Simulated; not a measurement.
With the unnamed program at the r²SCAN level (PAW), SiNi$_{3}$ in the Cu3Au type structure (Pm-3m) relaxes to a = 3.466 Å. Si has 12 nearest neighbours from 2.45 Å (cuboctahedral); Ni has 12 nearest neighbours from 2.45 Å (cuboctahedral). Against the elements it lies at -0.43 eV/atom, with no fitted shifts.

Electronic character: metallic (no gap).

Measured, for comparison: a (Å) 3.510 [temperature not stated; as given in Metallic Nickel Silicides: Experiments and Theory for NiSi and First Principles Calculations for Other Phases, arXiv:1602.05840] against 3.466. The calculation is for a static lattice.

The r²SCAN relaxation kept the symmetry of its start. No spin polarisation was allowed. The references are the lowest solids computed at this level, not always the standard phases.

Potentials: the earlier of the program's two PAW sets. The files were generated under PBE; for other functionals the program regenerates the frozen cores, and for LDA and PBEsol the local potential too.
